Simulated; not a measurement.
System: zinc-blende HgSe. Method: r²SCAN (PAW).

Settings: plane-wave cutoff 560 eV, 10×10×10 k mesh, Fermi–Dirac smearing 0.01 eV, scalar-relativistic PAW data made under PBE.

The volume scan:

```csv
V (Å³/atom),E − E_lowest (meV/atom)
27.774,18.88
28.364,8.06
28.955,1.94
29.546,0.00
30.137,1.76
30.728,6.81
31.319,14.78
```

Q: What bulk modulus B0 and pressure derivative B′ does a third-order Birch–Murnaghan fit give?

A: V0 = 29.549 Å³/atom, B0 = 50.1 GPa, B′ = 5.0 (fit to the energies at full precision).

Measured, for comparison: bulk modulus 50 GPa (temperature not stated, no zero-point or thermal correction, sources range from 48.5 to 51.6; as tabulated in Toher et al. (2017), arXiv:1611.05714); equilibrium volume per atom 28.16 Å³/atom (293 K, no zero-point or thermal correction; as tabulated in Cardona et al. (2009), arXiv:0908.2634). Computed less measured: bulk modulus +0.2 % (inside the range of the sources held), equilibrium volume per atom +4.9 %. A static lattice is as a rule a little smaller and stiffer than an uncorrected measurement, which can account for part of this in the bulk modulus.

Spin–orbit coupling is not included; it can shift volumes and moduli of such heavy elements.

Static lattice: no zero-point or thermal effects.
